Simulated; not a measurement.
**Question.** ZnSnAs2 (chalcopyrite, space group No. 122) is relaxed with the unnamed program at the LDA level (PAW). What lattice parameters of the conventional cell result?

**Answer.** a = 5.780 Å, c = 11.621 Å.

**Question.** Give the free coordinates with the occupied sites.

**Answer.** In one choice of origin and axes:

```csv
atom,site,symmetry,x,y,z
Sn,4b,-4..,0.0000,0.0000,0.5000
As,8d,.2.,0.2229,0.2500,0.1250
Zn,4a,-4..,0.0000,0.0000,0.0000
```

**Question.** Is it a metal or does it have a gap at this level?

**Answer.** No gap at this level.

Measured, for comparison: gap (eV) 0.75 [direct or pseudo-direct at Γ; temperature not stated; as given in Arghya Ghosh, Subrata Jana, Dimple Rani et al., Physical review. B. (2024), arXiv:2401.16805] against 0.00 (no spin–orbit coupling). The calculation is for a static lattice.

Space group I-42d (chalcopyrite). The workflow started from an entry of the Crystallography Open Database (COD). Whether it is the stable phase at ambient conditions was not checked. The LDA relaxation kept the symmetry of its start; whether a distortion lowers the energy is not shown. Scalar-relativistic: spin–orbit coupling is off unless named, which matters more the heavier the elements.

Potentials: the later of the program's two PAW sets.
